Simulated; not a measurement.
**C2H3F2N: reading failed and doubtful runs**

Aim: try 3 inputs for C2H3F2N as typed, read how each ends, and find what has to change.

The runs use an electronic-structure code, Gaussian basis; the settings change from run to run.

### 1 The relaxed structure

The geometry comes from an earlier relaxation with PBE0-D4 in a triple-zeta def2 set; it is a stationary point, not always the lowest conformer.

SMILES `F/C=N\CF`, 8 atoms, charge 0, spin multiplicity 1.

Atoms are counted from 1 here; the program's logs count them from 0.

Bond lengths: F1–C2 1.335 Å, C2–N3 1.239 Å, C2–H6 1.087 Å, N3–C4 1.409 Å, C4–F5 1.379 Å, C4–H7 1.095 Å, C4–H8 1.095 Å. Angles: F1–C2–N3 126.7°, F1–C2–H6 110.8°, N3–C2–H6 122.5°, C2–N3–C4 128.4°, N3–C4–F5 116.2°, N3–C4–H7 108.1°, N3–C4–H8 108.1°, F5–C4–H7 107.5°, F5–C4–H8 107.5°, H7–C4–H8 109.2°.

### 2 Attempt 1

in.yaml

```yaml
crystal:
  periodic: [false, false, false]
  atoms:
    - {symbol: F, position_ang: [-1.097979, 1.596840, -0.144360]}
    - {symbol: C, position_ang: [-0.739461, 0.729550, 0.805742]}
    - {symbol: N, position_ang: [0.001889, -0.254266, 0.669252]}
    - {symbol: C, position_ang: [0.648218, -0.708128, -0.497650]}
    - {symbol: F, position_ang: [0.433389, 0.032233, -1.641004]}
    - {symbol: H, position_ang: [-1.190591, 0.992976, 1.758878]}
    - {symbol: H, position_ang: [0.310433, -1.729706, -0.698321]}
    - {symbol: H, position_ang: [1.726201, -0.716498, -0.308237]}
basis:
  gaussian: {orbitals: cc-pVTZ-DK}
magnetization: {spin_polarized: true, initial_magnetization: 2}
hamiltonian: {xc: {name: B2PLYP}, dispersion: rvv10}
accuracy: high
```

Run with:

```console
$ dft run in.yaml --threads 2 --pin off --events-out ev --progress --plain --max-ram 4352MiB
```

What it wrote:

```text
Error: invalid value for `hamiltonian.dispersion`: this functional's text states its nonlocal part
```

Wall time 0.05 s (2 threads of AMD EPYC 9B14, shared host).

**Diagnosis.** Refused before any calculation. The dispersion term doesn't go with the functional. It also asks for charge 0 and multiplicity 3, another species or state than the molecule above. Fix: leave the dispersion key out, or pick one that has parameters for this functional, and set charge and spin to those of the species named.

### 3 Attempt 2

in.yaml

```yaml
crystal:
  periodic: [false, false, false]
  atoms:
    - {symbol: F, position_ang: [-0.619510, 1.194189, -0.212013]}
    - {symbol: C, position_ang: [-0.381604, 0.437603, 0.561603]}
    - {symbol: N, position_ang: [-0.044490, -0.209532, 0.359889]}
    - {symbol: C, position_ang: [0.472048, -0.383769, -0.203560]}
    - {symbol: F, position_ang: [0.244090, 0.030138, -1.126478]}
    - {symbol: H, position_ang: [-0.648522, 0.763234, 1.135929]}
    - {symbol: H, position_ang: [0.172592, -1.296401, -0.403683]}
    - {symbol: H, position_ang: [0.974897, -0.317607, -0.122613]}
basis:
  gaussian: {orbitals: def2-SVPD, point_charges: [{charge: 0.50, position_ang: [6.367, -0.249, -0.768]}]}
magnetization: {spin_polarized: true, initial_magnetization: 2}
hamiltonian: {xc: {name: B97M-V}}
output: {forces: true}
```

Launched as before.

What it wrote (excerpt; [...] marks lines left out):

```text
Functional definition: B97M-V
  name "B97M-V"
  cite "Mardirossian & Head-Gordon, J. Chem. Phys. 142, 074111 (2015) doi:10.1063/1.4907719"
  cite "Becke, J. Chem. Phys. 107, 8554 (1997) doi:10.1063/1.475007"
  cite "Vydrov & Van Voorhis, J. Chem. Phys. 133, 244103 (2010) doi:10.1063/1.3521275"
  # Of w^i u^j: cxij and so on, Table III.
[...]
  gx(w, u) = cx00 + cx01*u + cx02*u^2 + (cx10 + cx11*u)*w
  gss(w, u) = css00 + css02*u^2 + css10*w + (css32*w^3 + css42*w^4)*u^2
  gos(w, u) = cos00 + cos01*u + cos03*u^3 + cos10*w + cos32*w^3*u^2
[...]
      + integral(e_c_pw_mod_opposite_spin*gos(b97_w_opposite, b97_u_opposite)) + vv10(b, c)
1075 factors; their error is unknown
[...]
mean field -8922.30978888 eV, -327.8888369824 hartree, gradient 8.4e-5 eV, S^2 2.002176; 4 other end points of the search recorded, 0 dependent functions left out
[...]
reference -8922.30983711 eV, -327.8888387551 hartree; 21, 19 occupied and 109, 111 virtual orbitals, 1075 factors
Total energy: -8922.30983711 eV, -327.8888387551 hartree
Atom 0 at    -0.619510     1.194189    -0.212013 Å, force    -8.542358    26.981817   -16.193616 eV/Å
Atom 1 at    -0.381604     0.437603     0.561603 Å, force   -82.824241   148.312798    44.637858 eV/Å
Atom 2 at    -0.044490    -0.209532     0.359889 Å, force   -26.866560  -137.531409    92.402866 eV/Å
Atom 3 at     0.472048    -0.383769    -0.203560 Å, force    -9.542009   -69.902225  -130.314404 eV/Å
Atom 4 at     0.244090     0.030138    -1.126478 Å, force    -3.089144    10.565710   -50.368797 eV/Å
Atom 5 at    -0.648522     0.763234     1.135929 Å, force   -17.038223    17.920171    37.886533 eV/Å
Atom 6 at     0.172592    -1.296401    -0.403683 Å, force    -0.390820   -10.982524    -2.170682 eV/Å
Atom 7 at     0.974897    -0.317607    -0.122613 Å, force   148.313386    14.632770    24.113569 eV/Å
Dipole moment:    -0.284647     0.125930     0.038137 e Å
```

Run time: 31 s. Hardware: 2 threads of AMD EPYC 9B14, shared host; peak memory 0.48 GiB.

What is wrong: The run converged, but a converged run isn't a right one. The geometry is squeezed well below its size. The shortest distance is 0.51 Å (C4–H8), against 1.09 Å in the relaxed molecule. It also asks for charge 0 and multiplicity 3, another species or state than the molecule above. Its coordinates are also moved off the relaxed structure. Its energy is no property of the relaxed molecule. Fix: use the relaxed coordinates, and remove the point charge, and set charge and spin to those of the species named.

### 4 Attempt 3

in.yaml

```yaml
crystal:
  periodic: [false, false, false]
  atoms:
    - {symbol: F, position_ang: [-1.097979, 1.596840, -0.144360]}
    - {symbol: C, position_ang: [-0.739461, 0.729550, 0.805742]}
    - {symbol: N, position_ang: [0.001889, -0.254266, 0.669252]}
    - {symbol: C, position_ang: [0.648218, -0.708128, -0.497650]}
    - {symbol: F, position_ang: [0.433389, 0.032233, -1.641004]}
    - {symbol: H, position_ang: [-1.190591, 0.992976, 1.758878]}
    - {symbol: H, position_ang: [0.310433, -1.729706, -0.698321]}
    - {symbol: H, position_ang: [1.726201, -0.716498, -0.308237]}
basis:
  gaussian: {orbitals: "6-31++G**"}
hamiltonian: {xc: {name: HF}}
correlation: {method: mp2, frozen_orbitals: {F: 0}}
output: {forces: true}
```

Same command.

What it wrote:

```text
Functional definition: HF
  name "HF"
  cite "Fock, Z. Phys. 61, 126 (1930) doi:10.1007/BF01340294"
  parent pbe
  exchange = exact_x
  correlation = 0
Error: "frozen_orbitals" has no count for C
```

Run time: 0.05 s. Hardware: 2 threads of AMD EPYC 9B14, shared host.

**Diagnosis.** Refused before any calculation. Frozen orbitals are typed for one element alone, and the program wants a count for each. Fix: leave frozen_orbitals out, or give every element a count that its core really has.

### 5 How the tries ended

| attempt | level | ended | cause | time |
| --- | --- | --- | --- | --- |
| 1 | B2PLYP/cc-pVTZ-DK | refused | the dispersion term doesn't go with the functional | 0.05 s |
| 2 | B97M-V/def2-SVPD | converged | the geometry is squeezed well below its size | 31 s |
| 3 | MP2/6-31++G** | refused | frozen orbitals are typed for one element alone, and the program wants a count for each | 0.05 s |

**Reading.** 2 refused, 1 converged. A refusal costs next to no computing time. The dangerous case is the input that converges on a wrong geometry, charge, spin, basis or grid: often only a look at the input shows it.
